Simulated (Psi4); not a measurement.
CH₄S, triplet, at the geometry of the source list (a higher spin typed on purpose: for a closed-shell molecule this is an excited state), atoms displaced at random by about 0.08 Å a coordinate; PBE0/STO-3G, gradient (Psi4).

Input for Psi4:
```
memory 2 GB

molecule {
0 3
C    -0.38195869   -0.08867344   -0.00739398
S     1.05308575    0.71490446   -0.11004067
H    -0.65007291   -0.42208742    0.99475958
H    -1.39386685    0.84189505    0.06157899
H    -0.59073952   -0.77609888   -0.77541778
H     1.97221506   -0.29459852    0.14031987
symmetry c1
no_reorient
no_com
}

set {
  basis sto-3g
  reference uks
}

gradient('pbe0')
print_variables()
```

It wrote (shortened):

```
gradient() will perform analytic gradient computation.

   => Loading Basis Set <=

    Name: STO-3G
    Role: ORBITAL
    Keyword: BASIS

         ---------------------------------------------------------
                                   SCF
               by Justin Turney, Rob Parrish, Andy Simmonett
                          and Daniel G. A. Smith
                              UKS Reference
         ---------------------------------------------------------

  ==> Geometry <==

    Molecular point group: c1
    Full point group: C1

    Geometry (in Angstrom), charge = 0, multiplicity = 3:

       Center              X                  Y                   Z               Mass
    ------------   -----------------  -----------------  -----------------  -----------------
         C           -0.381958690000    -0.088673440000    -0.007393980000    12.000000000000
         S            1.053085750000     0.714904460000    -0.110040670000    31.972071174400
         H           -0.650072910000    -0.422087420000     0.994759580000     1.007825032230
         H           -1.393866850000     0.841895050000     0.061578990000     1.007825032230
         H           -0.590739520000    -0.776098880000    -0.775417780000     1.007825032230
         H            1.972215060000    -0.294598520000     0.140319870000     1.007825032230

  Running in c1 symmetry.

  Rotational constants: A =      2.88096  B =      0.28226  C =      0.27090 [cm^-1]
  Rotational constants: A =  86368.90798  B =   8462.07806  C =   8121.38561 [MHz]
  Nuclear repulsion =   58.643411221435976

  Charge       = 0
  Multiplicity = 3
  Electrons    = 26
  Nalpha       = 14
  Nbeta        = 12

  ==> Algorithm <==

  SCF Algorithm Type is DF.
  DIIS enabled.
  MOM disabled.
  Fractional occupation disabled.
  Guess Type is SAD.
  Energy threshold   = 1.00e-08
  Density threshold  = 1.00e-08
  Integral threshold = 1.00e-12

  ==> Primary Basis <==

  Basis Set: STO-3G
    Blend: STO-3G
    Number of shells: 12
    Number of basis functions: 18
    Number of Cartesian functions: 18
    Spherical Harmonics?: true
    Max angular momentum: 1

  ==> DFT Potential <==

   => LibXC <=

    Version 7.1.2
    S. Lehtola, C. Steigemann, M. J. T. Oliveira, and M. A. L. Marques,  SoftwareX 7, 1–5 (2018) (10.1016/j.softx.2017.11.002)

   => Composite Functional: PBE0 <=

    PBE0 Hyb-GGA Exchange-Correlation Functional

    C. Adamo and V. Barone,  J. Chem. Phys. 110, 6158 (1999) (10.1063/1.478522)
[...]
  @DF-UKS Final Energy:  -433.28488645235046
    Total Energy =                       -433.2848864523504631
[...]
    Number of shells: 87
    Number of basis functions: 275
    Number of Cartesian functions: 324
    Spherical Harmonics?: true
    Max angular momentum: 4

  ==> DFT Potential <==

   => LibXC <=

    Version 7.1.2
    S. Lehtola, C. Steigemann, M. J. T. Oliveira, and M. A. L. Marques,  SoftwareX 7, 1–5 (2018) (10.1016/j.softx.2017.11.002)

   => Composite Functional: PBE0 <=

    PBE0 Hyb-GGA Exchange-Correlation Functional

    C. Adamo and V. Barone,  J. Chem. Phys. 110, 6158 (1999) (10.1063/1.478522)
    M. Ernzerhof and G. E. Scuseria,  J. Chem. Phys. 110, 5029 (1999) (10.1063/1.478401)

    Deriv               =              1
    GGA                 =           TRUE
    Meta                =          FALSE

    Exchange Hybrid     =           TRUE
    MP2 Hybrid          =          FALSE

   => Exchange Functionals <=

    0.7500   Perdew, Burke & Ernzerhof

   => Exact (HF) Exchange <=

    0.2500               HF

   => Correlation Functionals <=

    1.0000   Perdew, Burke & Ernzerhof

   => LibXC Density Thresholds  <==

    XC_HYB_GGA_XC_PBEH:  1.00E-15

   => Molecular Quadrature <=

    Radial Scheme          =       TREUTLER
    Pruning Scheme         =           NONE
    Nuclear Scheme         =       TREUTLER

    Blocking Scheme        =         OCTREE
    BS radius alpha        =              1
    Pruning alpha          =              1
    Radial Points          =             75
    Spherical Points       =            302
    Total Points           =         128564
    Total Blocks           =           1026
    Max Points             =            254
    Max Functions          =             18
    Weights Tolerance      =       1.00E-15

  -Total Gradient:
     Atom            X                  Y                   Z
    ------   -----------------  -----------------  -----------------
       1        0.087486883459    -0.057151223610    -0.041578140922
       2        0.059838882837    -0.167816959925     0.041867402383
       3       -0.010747334348     0.023727970543    -0.008529799792
       4       -0.015944068311     0.029771188492     0.018412864238
       5        0.010611306445     0.027237384719     0.025490324791
       6       -0.131225787863     0.144230305252    -0.035658300558

  Variable Map:
  ----------------------------------------------------------------------------
[...]
  Array Variable Map:
  ----------------------------------------------------------------------------
[...]
[...]
```
